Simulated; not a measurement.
**SiH₂Cl (doublet): one geometry, many settings at distance Cl1–H2 along a hydrogen transfer = 1.494 Å**

Aim: run SiH₂Cl (doublet) at one geometry under a spread of methods and options, and see what each costs and gives.

Method: the settings change from run to run; program: unnamed code, Gaussian basis.

8 further runs of the same task are left out: 8 that didn't finish.

## 1. The system

The geometry derives from fragments relaxed apart (PBE0/def2-TZVP) and kept rigid, so it is no stationary point. A hydrogen atom is moved between rigid fragments.

4 atoms, charge 0, spin multiplicity 2.

Atoms are counted from 1 here; the program's logs count them from 0.

Bond lengths: Cl1–H2 1.494 Å, Si3–H4 1.532 Å.

## 2. CASSCF(1,2)/def2-SVP

File in.yaml:

```yaml
crystal:
  periodic: [false, false, false]
  atoms:
    - {symbol: Cl, position_ang: [-1.569962, 0.022748, 0.000000]}
    - {symbol: H, position_ang: [-0.075962, 0.022748, 0.000000]}
    - {symbol: Si, position_ang: [1.902038, 0.022748, 0.000000]}
    - {symbol: H, position_ang: [2.298473, -1.456765, 0.000000]}
basis:
  gaussian: {orbitals: def2-SVP}
magnetization: {spin_polarized: false, initial_magnetization: 1}
correlation: {active_space: {window: {electrons: 1, orbitals: 2}}}
```

Launch:

```bash
$ dft run in.yaml --threads 1 --pin off --events-out ev --progress --plain --max-ram 2393MiB
```

What it wrote:

```text
Functional definition: HF
  name "HF"
  cite "Fock, Z. Phys. 61, 126 (1930) doi:10.1007/BF01340294"
  parent pbe
  exchange = exact_x
  correlation = 0
432 factors; integrals over basis functions are off by at most 1.6e-3 eV
mean field evaluation 1: about -20386.7254 eV, gradient 1.4e1 eV
mean field evaluation 2: about -20386.7262 eV, gradient 1.4e1 eV
mean field evaluation 4: about -20387.8936 eV, gradient 1.4e0 eV
mean field evaluation 8: about -20387.9159 eV, gradient 7.2e-4 eV
mean field evaluation 16: about -20387.5823 eV, gradient 1.8e-4 eV
mean field evaluation 32: about -20387.7265 eV, gradient 2.1e0 eV
mean field -20387.91585721 eV, -749.2420883268 hartree, gradient 1.8e-6 eV, S^2 0.750000; 6 other end points of the search recorded, 0 dependent functions left out
reference -20387.91585721 eV, -749.2420883268 hartree; 17, 16 occupied and 29, 30 virtual orbitals, 432 factors
state -20387.91585721 eV, -749.2420883268 hartree
Total energy: -20387.91585721 eV, -749.2420883268 hartree
```

It took 1.8 s on 1 thread of Intel Xeon Platinum 8375C at 2.90GHz, shared host.

From the report: 2 determinants; active occupations 1.00, 0.00. With so small a space the active step adds no correlation: the energy is the mean field's.

## 3. BCCD(T) on UHF/6-31G*

Changes to in.yaml since step 2:

```diff
@@ -8,4 +8,5 @@
 basis:
-  gaussian: {orbitals: def2-SVP}
-magnetization: {spin_polarized: false, initial_magnetization: 1}
-correlation: {active_space: {window: {electrons: 1, orbitals: 2}}}
+  gaussian: {orbitals: "6-31G*"}
+magnetization: {spin_polarized: true, initial_magnetization: 1}
+correlation: {method: bccd_t, electrons: outside_noble_gas}
+scf: {omitted_lower_state_checks: [cluster_reference]}
```

Same command.

What it wrote, cut to the lines that bear on the results:

```text
Functional definition: HF
  name "HF"
  cite "Fock, Z. Phys. 61, 126 (1930) doi:10.1007/BF01340294"
  parent pbe
[...]
393 factors; integrals over basis functions are off by at most 9.8e-4 eV
[...]
mean field -20393.52943771 eV, -749.4483836052 hartree, gradient 2.0e-6 eV, S^2 0.785886; 7 other end points of the search recorded, 0 dependent functions left out
10 core orbitals not correlated: weight in the atoms' cores, before any rotation towards them, 1.000 or more for the frozen orbitals, at most 0.000 for the correlated occupied ones
reference -20393.52943771 eV, -749.4483836052 hartree; 7, 6 occupied and 25, 26 virtual orbitals, 393 factors
second order -5.23823845 eV of doubles, -0.00000000 eV of singles
cycle   1  -5.94158580 eV  change   -7.0e-1 eV  update   7.1e-2
[...]
cycle  12  -6.24621425 eV  change   -1.4e-6 eV  update   1.2e-5
perturbative correction -0.14256869 eV, -0.0052393026 hartree
Total energy: -20399.91822065 eV, -749.6831670476 hartree
Checks for a lower state left out: cluster_reference
```

It took 2.1 s on 1 thread of Intel Xeon Platinum 8375C at 2.90GHz, shared host.

From the report: ⟨S²⟩ of the determinant 0.786 (pure doublet: 0.75); correlation -6.3888 eV; largest double amplitude 0.07.

## 4. CISD/cc-pVDZ

File in.yaml:

```yaml
crystal:
  periodic: [false, false, false]
  atoms:
    - {symbol: Cl, position_ang: [-1.569962, 0.022748, 0.000000]}
    - {symbol: H, position_ang: [-0.075962, 0.022748, 0.000000]}
    - {symbol: Si, position_ang: [1.902038, 0.022748, 0.000000]}
    - {symbol: H, position_ang: [2.298473, -1.456765, 0.000000]}
basis:
  gaussian: {orbitals: cc-pVDZ}
magnetization: {spin_polarized: false, initial_magnetization: 1}
correlation: {active_space: {ras: {orbitals: [6, 1, 29], electrons: 13, max_holes: 2, max_particles: 2}, fixed_orbitals: true}}
scf: {lower_state_search: off}
output: {forces: true}
```

Launched as before.

What it wrote, cut to the lines that bear on the results:

```text
Functional definition: HF
  name "HF"
  cite "Fock, Z. Phys. 61, 126 (1930) doi:10.1007/BF01340294"
  parent pbe
[...]
468 factors; integrals over basis functions are off by at most 1.8e-3 eV
[...]
mean field -20394.68962884 eV, -749.4910198427 hartree, gradient 3.0e-6 eV, S^2 0.750000; 0 other end points of the search recorded, 0 dependent functions left out
reference -20394.68962884 eV, -749.4910198427 hartree; 17, 16 occupied and 29, 30 virtual orbitals, 468 factors
state -20401.22363740 eV, -749.7311402285 hartree
[...]
Total energy: -20401.22363740 eV, -749.7311402285 hartree
Atom 0 at    -1.569962     0.022748     0.000000 Å, force     2.059893    -0.035738     0.000000 eV/Å
Atom 1 at    -0.075962     0.022748     0.000000 Å, force    -2.359245     0.020410     0.000000 eV/Å
Atom 2 at     1.902038     0.022748     0.000000 Å, force     0.380340    -0.075758    -0.000000 eV/Å
Atom 3 at     2.298473    -1.456765     0.000000 Å, force    -0.080989     0.091087     0.000000 eV/Å
Dipole moment:     0.742810    -0.042242     0.000000 e Å
Checks for a lower state left out: starts, cluster_reference, orbital_swaps, neighbouring_geometries, increment
```

Run time: 4.4 s. Hardware: 1 thread of Intel Xeon Platinum 8375C at 2.90GHz, shared host.

From the report: 41,995 determinants.

## 5. MRCISD+Q(relaxed)(1,7)/6-31G

File in.yaml:

```yaml
crystal:
  periodic: [false, false, false]
  atoms:
    - {symbol: Cl, position_ang: [-1.569962, 0.022748, 0.000000]}
    - {symbol: H, position_ang: [-0.075962, 0.022748, 0.000000]}
    - {symbol: Si, position_ang: [1.902038, 0.022748, 0.000000]}
    - {symbol: H, position_ang: [2.298473, -1.456765, 0.000000]}
basis:
  gaussian: {orbitals: 6-31G}
magnetization: {spin_polarized: false, initial_magnetization: 1}
correlation: {method: fic_mrcisd_q_relaxed, electrons: valence, active_space: {window: {electrons: 1, orbitals: 7}}}
```

Same command.

What it wrote, cut to the lines that bear on the results:

```text
Functional definition: HF
  name "HF"
  cite "Fock, Z. Phys. 61, 126 (1930) doi:10.1007/BF01340294"
  parent pbe
[...]
344 factors; integrals over basis functions are off by at most 3.2e-4 eV
[...]
mean field -20392.58269643 eV, -749.4135915049 hartree, gradient 9.4e-6 eV, S^2 0.750000; 6 other end points of the search recorded, 0 dependent functions left out
reference -20392.58269643 eV, -749.4135915049 hartree; 17, 16 occupied and 13, 14 virtual orbitals, 344 factors
state -20392.58269643 eV, -749.4135915049 hartree
contracted CI cycle   1: correlation 0.00000000 eV, 0.0000000000 hartree, residual 1.15e1 eV
contracted CI cycle   2: correlation -2.67172761 eV, -0.0981841786 hartree, residual 2.44e0 eV
contracted CI cycle   3: correlation -2.85133655 eV, -0.1047846854 hartree, residual 7.90e-1 eV
contracted CI cycle   4: correlation -2.87008083 eV, -0.1054735251 hartree, residual 2.68e-1 eV
contracted CI cycle   5: correlation -2.87239314 eV, -0.1055585008 hartree, residual 9.50e-2 eV
contracted CI cycle   6: correlation -2.87268888 eV, -0.1055693693 hartree, residual 3.52e-2 eV
contracted CI cycle   7: correlation -2.87273580 eV, -0.1055710934 hartree, residual 1.49e-2 eV
contracted CI cycle   8: correlation -2.87274284 eV, -0.1055713522 hartree, residual 5.69e-3 eV
contracted CI cycle   9: correlation -2.87274377 eV, -0.1055713863 hartree, residual 1.74e-3 eV
contracted CI cycle  10: correlation -2.87274385 eV, -0.1055713894 hartree, residual 5.40e-4 eV
state -20392.58269643 eV, -749.4135915049 hartree; corrected -20395.69000529 eV, -749.5277829991 hartree
WARN: 6 active orbitals are nearly empty or full. The corrections depend on them more than the energy does, and are more stable in an active space without them
Total energy: -20395.69000529 eV, -749.5277829991 hartree
```

Wall time 2.4 s (1 thread of Intel Xeon Platinum 8375C at 2.90GHz, shared host).

From the report: 5 determinants; active occupations 1.00, 0.00, 0.00, 0.00, 0.00, 0.00, 0.00. The report marks this result as in doubt.

## 6. CASSCF(1,7)/cc-pVDZ

Changes to in.yaml since step 5:

```diff
@@ -8,4 +8,5 @@
 basis:
-  gaussian: {orbitals: 6-31G}
+  gaussian: {orbitals: cc-pVDZ}
 magnetization: {spin_polarized: false, initial_magnetization: 1}
-correlation: {method: fic_mrcisd_q_relaxed, electrons: valence, active_space: {window: {electrons: 1, orbitals: 7}}}
+correlation: {active_space: {window: {electrons: 1, orbitals: 7}}}
+scf: {lower_state_search: light}
```

Same command.

What it wrote:

```text
Functional definition: HF
  name "HF"
  cite "Fock, Z. Phys. 61, 126 (1930) doi:10.1007/BF01340294"
  parent pbe
  exchange = exact_x
  correlation = 0
468 factors; integrals over basis functions are off by at most 1.8e-3 eV
mean field evaluation 1: about -20393.4802 eV, gradient 1.4e1 eV
mean field evaluation 2: about -20393.4997 eV, gradient 1.4e1 eV
mean field evaluation 4: about -20394.6648 eV, gradient 1.4e0 eV
mean field evaluation 8: about -20394.6896 eV, gradient 8.7e-4 eV
mean field evaluation 16: about -20394.3099 eV, gradient 1.5e-1 eV
mean field evaluation 32: about -20394.6838 eV, gradient 2.0e-1 eV
mean field -20394.68962884 eV, -749.4910198427 hartree, gradient 3.0e-6 eV, S^2 0.750000; 6 other end points of the search recorded, 0 dependent functions left out
reference -20394.68962884 eV, -749.4910198427 hartree; 17, 16 occupied and 29, 30 virtual orbitals, 468 factors
state -20394.68962884 eV, -749.4910198427 hartree
Total energy: -20394.68962884 eV, -749.4910198427 hartree
```

Wall time 2.3 s (1 thread of Intel Xeon Platinum 8375C at 2.90GHz, shared host).

From the report: 7 determinants; active occupations 1.00, 0.00, 0.00, 0.00, 0.00, 0.00, 0.00. With so small a space the active step adds no correlation: the energy is the mean field's.

## 7. CCSD(T)/6-31G*

Changes to in.yaml since step 6:

```diff
@@ -8,5 +8,6 @@
 basis:
-  gaussian: {orbitals: cc-pVDZ}
+  gaussian: {orbitals: "6-31G*"}
 magnetization: {spin_polarized: false, initial_magnetization: 1}
-correlation: {active_space: {window: {electrons: 1, orbitals: 7}}}
-scf: {lower_state_search: light}
+hamiltonian: {xc: {name: PBE0}}
+correlation: {method: ccsd_t, electrons: all, diis_vectors: 2}
+output: {forces: true}
```

Launched as before.

What it wrote, cut to the lines that bear on the results:

```text
Functional definition: PBE0
  name "PBE0"
  cite "Adamo & Barone, J. Chem. Phys. 110, 6158 (1999) doi:10.1063/1.478522"
  cite "Perdew, Burke & Ernzerhof, Phys. Rev. Lett. 77, 3865 (1996) doi:10.1103/PhysRevLett.77.3865"
  parent pbe
[...]
393 factors; integrals over basis functions are off by at most 9.8e-4 eV
[...]
mean field -20421.13548392 eV, -750.4628870912 hartree, gradient 3.2e-6 eV, S^2 0.750000; 3 other end points of the search recorded, 0 dependent functions left out
[...]
reference -20393.13104382 eV, -749.4337428997 hartree; 17, 16 occupied and 25, 26 virtual orbitals, 393 factors
second order -6.07943668 eV of doubles, -0.27801531 eV of singles
cycle   1  -6.87631993 eV  change   -5.2e-1 eV  update   6.5e-2
[...]
cycle  26  -7.14825625 eV  change   -2.0e-8 eV  update   1.3e-7
perturbative correction -0.16462782 eV, -0.0060499608 hartree
[...]
Total energy: -20400.44392789 eV, -749.7024864324 hartree
Atom 0 at    -1.569962     0.022748     0.000000 Å, force     1.601341    -0.032923     0.000000 eV/Å
Atom 1 at    -0.075962     0.022748     0.000000 Å, force    -1.877512     0.012598    -0.000000 eV/Å
Atom 2 at     1.902038     0.022748     0.000000 Å, force     0.331514     0.039268    -0.000000 eV/Å
Atom 3 at     2.298473    -1.456765     0.000000 Å, force    -0.055343    -0.018943    -0.000000 eV/Å
Dipole moment:     0.748362    -0.072920    -0.000000 e Å
```

It took 23 s on 1 thread of Intel Xeon Platinum 8375C at 2.90GHz, shared host.

From the report: correlation -7.3129 eV; T1 0.012; largest double amplitude 0.07. The orbitals are Kohn-Sham ones, so correlation energy and T1 don't compare with those on Hartree-Fock orbitals.

## 8. CCSD on UHF/def2-SVPD

File in.yaml:

```yaml
crystal:
  periodic: [false, false, false]
  atoms:
    - {symbol: Cl, position_ang: [-1.569962, 0.022748, 0.000000]}
    - {symbol: H, position_ang: [-0.075962, 0.022748, 0.000000]}
    - {symbol: Si, position_ang: [1.902038, 0.022748, 0.000000]}
    - {symbol: H, position_ang: [2.298473, -1.456765, 0.000000]}
basis:
  gaussian: {orbitals: def2-SVPD, point_charges: [{charge: 0.50, position_ang: [6.776, -0.480, 0.295]}]}
magnetization: {spin_polarized: true, initial_magnetization: 1}
hamiltonian: {pseudopotentials: {relativity: none}}
correlation: {method: ccsd, electrons: outside_noble_gas}
accuracy: high
```

The command is unchanged.

What it wrote, cut to the lines that bear on the results:

```text
Functional definition: HF
  name "HF"
  cite "Fock, Z. Phys. 61, 126 (1930) doi:10.1007/BF01340294"
  parent pbe
[...]
1168 factors; integrals over basis functions are off by at most 3.8e-9 eV
[...]
mean field -20388.41021262 eV, -749.2602555529 hartree, gradient 2.4e-8 eV, S^2 0.794806; 15 other end points of the search recorded, 0 dependent functions left out
determinant -20388.41021262 eV, -749.2602555529 hartree, with singles and doubles -20395.94679978 eV, -749.5372200225 hartree
determinant -20387.89204392 eV, -749.2412132046 hartree, with singles and doubles -20395.52727830 eV, -749.5218028928 hartree
determinant -20386.20334880 eV, -749.1791548034 hartree, with singles and doubles -20393.57003876 eV, -749.4498756661 hartree
determinant -20386.02369462 eV, -749.1725526342 hartree, with singles and doubles -20393.42994994 eV, -749.4447274971 hartree
[...]
determinant -20384.95003647 eV, -749.1330964248 hartree, with singles and doubles -20392.41204973 eV, -749.4073203544 hartree
determinant -20384.92265480 eV, -749.1320901671 hartree, with singles and doubles -20392.37538634 eV, -749.4059729995 hartree
determinant -20388.41021262 eV, -749.2602555529 hartree, with singles and doubles -20395.94114188 eV, -749.5370120985 hartree
determinant -20387.89204392 eV, -749.2412132046 hartree, with singles and doubles -20395.52800358 eV, -749.5218295462 hartree
10 core orbitals not correlated: weight in the atoms' cores, before any rotation towards them, 1.000 or more for the frozen orbitals, at most 0.000 for the correlated occupied ones
reference -20388.41021262 eV, -749.2602555529 hartree; 7, 6 occupied and 50, 51 virtual orbitals, 1168 factors
second order -6.45042463 eV of doubles, -0.00000000 eV of singles
cycle   1  -7.53092874 eV  change    5.2e-7 eV  update   4.4e-6
[...]
cycle  23  -7.53092904 eV  change   7.3e-10 eV  update   1.0e-9
Total energy: -20395.94114166 eV, -749.5370120906 hartree
```

It took 41 s on 1 thread of Intel Xeon Platinum 8375C at 2.90GHz, shared host; peak memory 0.38 GiB.

From the report: ⟨S²⟩ of the determinant 0.795 (pure doublet: 0.75); correlation -7.5309 eV; T1 0.019; largest double amplitude 0.07.

## 9. The runs in one table

Where basis and cores are those of an earlier UCCSDT(Q)/cc-pVDZ run (-20402.0801 eV), and the state is the same kind, the miss against it is given. † marks a result that the program doubts.

| level | correlated | functions | energy (eV) | from UCCSDT(Q) (meV) | time |
| --- | --- | --- | --- | --- | --- |
| CASSCF(1,2)/def2-SVP |  | 46 | -20387.9159 |  | 1.8 s |
| BCCD(T) on UHF/6-31G* | outside noble gas | 42 | -20399.9182 |  | 2.1 s |
| CISD/cc-pVDZ | outside noble gas | 46 | -20401.2236 | 856.5 | 4.4 s |
| MRCISD+Q(relaxed)(1,7)/6-31G † | valence | 30 | -20395.6900 |  | 2.4 s |
| CASSCF(1,7)/cc-pVDZ |  | 46 | -20394.6896 | 7390.5 | 2.3 s |
| CCSD(T)/6-31G* (on PBE0 orbitals) | all | 42 | -20400.4439 |  | 23 s |
| CCSD on UHF/def2-SVPD (beside a point charge) | outside noble gas | 67 | -20395.9411 |  | 41 s |

## 10. Results

```
quantity                                                value
    runs                                                    7
quickest                          CASSCF(1,2)/def2-SVP, 1.8 s
 slowest  CCSD on UHF/def2-SVPD (beside a point charge), 41 s
```

**Reading.** Total energies in different bases, with other cores or another treatment of relativity can't be set against each other. CCSD on UHF/def2-SVPD (beside a point charge) took 23 times as long as CASSCF(1,2)/def2-SVP; the jobs differ in more than the method. Hartree-Fock, CASSCF and CASCI lack dynamic correlation by design.
